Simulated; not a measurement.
**How far a parabola holds: energy against volume of zinc-blende CuBr**

Zinc-blende CuBr was calculated with PBEsol (PAW). Numerical settings: plane-wave cutoff 520 eV, 10×10×10 k mesh, Fermi–Dirac smearing 0.01 eV, no spin polarisation, scalar-relativistic PAW data made under PBE. The cell has no free parameter but its volume, all volumes share cutoff and mesh, and the runs aren't spin-polarised. Energies are free energies at the run's smearing, counted from the lowest row; static lattice.

| V (Å³/atom) | E (meV/atom) |
|---|---|
| 20.460 | ? |
| 20.895 | 6.60 |
| 21.331 | 1.61 |
| 21.766 | 0.00 |
| 22.201 | 1.38 |
| 22.637 | 5.41 |

The 5 complete rows are fitted with a parabola, E against V. With u = V - 21.8, the rows have u = -0.9050, -0.4690, -0.0340, 0.4010, 0.8370. Least squares gives E = -0.013 - 0.0611·u + 7.9176·u². Residuals (row less fit): 0.073, -0.147, 0.002, 0.144, -0.073; standard error 0.163 (degrees of freedom: 2). The fitted curve has its minimum at V = 21.8, where E = -0.01. Its curvature is d²E/dV² = 2 × 7.9176 meV/Å⁶, so B = V0·d²E/dV² × 0.1602 = 55.3 GPa.

**Question.** Predict the withheld E at V = 20.460 from the fit, and compare with the calculation.

**Answer.** u = -1.3400, so E = -0.013 - 0.0611 × (-1.3400) + 7.9176 × (-1.3400)² = 14.286 meV/atom. The calculation gives 15.41 meV/atom, 1.124 meV/atom above the prediction (7.3 % of the range of E in the table). The row lies outside the fitted rows, so this is an extrapolation. From the scatter of the fitted rows alone, a prediction at this place has a standard error of 0.385 meV/atom, so the miss is 2.9 times that.

The residuals are curvature that a parabola lacks, not noise. A solid that stiffens under compression and softens on expansion lies above the parabola at the compressed end and under it at the expanded end, as this row does. A third-order Birch-Murnaghan fit to the whole scan has B0 = 54.9 GPa. Only scans are tabulated whose curvature falls smoothly with volume, and where the parabola meets the shown rows within 5 % of their range and misses the end by 0.1 meV or more.

Measured, for comparison: bulk modulus 36.6 GPa (temperature not stated, no zero-point or thermal correction; as tabulated in Gopakumar et al. (2017), arXiv:1612.07068). Computed less measured: bulk modulus +50 %.

The program is a code for electronic structure.
